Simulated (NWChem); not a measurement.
# UCCSD(T)/aug-cc-pVDZ (frozen virtual 0) run of SO (SMILES O=S)

Wanted: the energy of SO. 

The results are computed with NWChem 7.3.0.

2 further runs of the same task are left out: 2 set aside as unsound or not needed.

**What is known from experiment.**

Sulphur monoxide is a diatomic radical with a X ³Σ⁻ ground state. The ground-state values below come from millimetre-wave to terahertz rotational spectroscopy of the gas at room temperature, the radical being made in a DC discharge [1]. Their uncertainties are one standard deviation.

The rotational constant B of the ground vibrational level is 21523.55568 ± 0.00026 MHz for ³²S¹⁶O, 21102.73094 ± 0.00043 MHz for ³⁴S¹⁶O, 20677.80826 ± 0.00076 MHz for ³²S¹⁷O and 19929.27860 ± 0.00042 MHz for ³²S¹⁸O [1]. Zero-point vibration places B for the main species roughly 0.4% below the equilibrium constant, a difference far larger than the experimental error.

The electron spin-spin constant λ, equal to half the zero-field splitting parameter D, is 158254.386 ± 0.008 MHz (about 5.3 cm⁻¹) in ³²S¹⁶O and 158236.11 ± 0.04 MHz in ³²S¹⁸O [1]. For ¹⁷O in ³²S¹⁷O, the hyperfine structure gives a Fermi contact constant b_F of −39.784 ± 0.017 MHz, a dipolar constant c of 95.359 ± 0.030 MHz and a quadrupole coupling eQq of −3.737 ± 0.078 MHz [1].

Excited states of ³²S¹⁶O were measured by Fourier-transform ultraviolet absorption in a microwave discharge seeded with SO₂ [2]. The term energies of single vibrational levels, counted from the minimum of the ground-state potential, are 39491.262 ± 0.027 cm⁻¹ for A ³Π (v=2), 44954.26 ± 0.16 cm⁻¹ for B ³Σ⁻ (v=5) and 45420.583 ± 0.079 cm⁻¹ for C ³Π (v=1) [2]. They are therefore neither equilibrium term energies nor transition energies from the lowest level. The rotational constants of the same levels are 0.56824 ± 0.00010, 0.4738 ± 0.0005 and 0.56302 ± 0.00024 cm⁻¹ respectively [2].

The spin-orbit constant is 155.416 ± 0.016 cm⁻¹ in A (v=2) and −181.858 ± 0.092 cm⁻¹ in C (v=1), while λ is 3.051 ± 0.012 cm⁻¹ in B (v=8) [2]. The constants given for the B and C levels are deperturbed: the effect of interactions between levels has been removed through a model [2].

Morse potentials give equilibrium bond lengths of 1.77526 ± 0.00005 Å for the B state, valid up to v=14, and 1.65708 ± 0.00006 Å for the C state, valid up to v=4 [2]. Both lengths depend on the assumed form of the curve.

A further absorption band has been tentatively assigned to a ¹Π upper state. Under that assumption the state has an equilibrium term energy of 55397 ± 5 cm⁻¹, a harmonic wavenumber of 1321 ± 5 cm⁻¹ and an equilibrium rotational constant of 0.766 ± 0.010 cm⁻¹ [2]. These three constants stand or fall with the assignment.

Sources

[1] "Rare isotopic species of sulphur monoxide: the rotational spectrum in the THz region" (2015, arXiv:1509.06566)
[2] "Ultraviolet photoabsorption in the $B\,{}^3{\Sigma}^- - X\,{}^3{\Sigma}^-$ and $C\,{}^3{\Pi} - X\,{}^3{\Sigma}^-$ band systems of SO sulphur isotopologues" (2023, arXiv:2301.05230)

This is context; the session makes no direct comparison.

## 1. The system as given

The species is SO (2 atoms), meant as a triplet with charge 0. SMILES: `O=S`. The bond length is the measured one.

Bond lengths: O1–S2 1.481 Å.

## 2. A single-point energy at UCCSD(T)/aug-cc-pVDZ (frozen virtual 0)

os.nw

```
start os
title "OS ccsd(t)"
memory total 2200 mb
charge 0

geometry units angstrom noautosym nocenter noautoz
  O     0.000000    0.000000    0.000000
  S     0.000000    0.000000    1.481087
end

basis spherical bse
  * library aug-cc-pVDZ
end

scf
  triplet
  uhf
  thresh 1e-08
  maxiter 80
  print low
end

tce
  scf
  ccsd(t)
  freeze core 6
  maxiter 60
end

task tce energy
```

Command:

```console
$ nwchem os.nw > os.out
```

What it wrote:

```text
[...]
  functions       =    50
[...]
  wavefunction    = UHF
[...]
         Total SCF energy =   -472.363841809508
      One electron energy =   -743.126701773735
      Two electron energy =    225.029768071610
 Nuclear repulsion energy =     45.733091892618
                       Sz =      1.0000
                 Sz(Sz+1) =      2.0000
                      S^2 =      2.0514
[...]
         Wavefunction type : Unrestricted Hartree-Fock
          No. of electrons :    24
[...]
         Spin multiplicity : triplet
[...]
 CCSD total energy / hartree       =      -472.687017177397820
[...]
 CCSD[T] total energy / hartree       =      -472.700359175727158
[...]
 CCSD(T) total energy / hartree       =      -472.699317285172754
[...]
```

It took 15 s on 1 thread of AMD EPYC 9R45 (Zen 5), shared host; peak memory 0.26 GiB.

## 3. Summary of results

Level: UCCSD(T)/aug-cc-pVDZ (frozen virtual 0), 6 core orbitals frozen.

```
                                   quantity          value
                               total energy  -472.69932 Eh
correlation energy (6 core orbitals frozen)     -335.5 mEh
                             (T) correction     -12.30 mEh
          ⟨S²⟩ of the reference determinant          2.051
```

In words: The triples make up 3.7 % of the correlation energy.
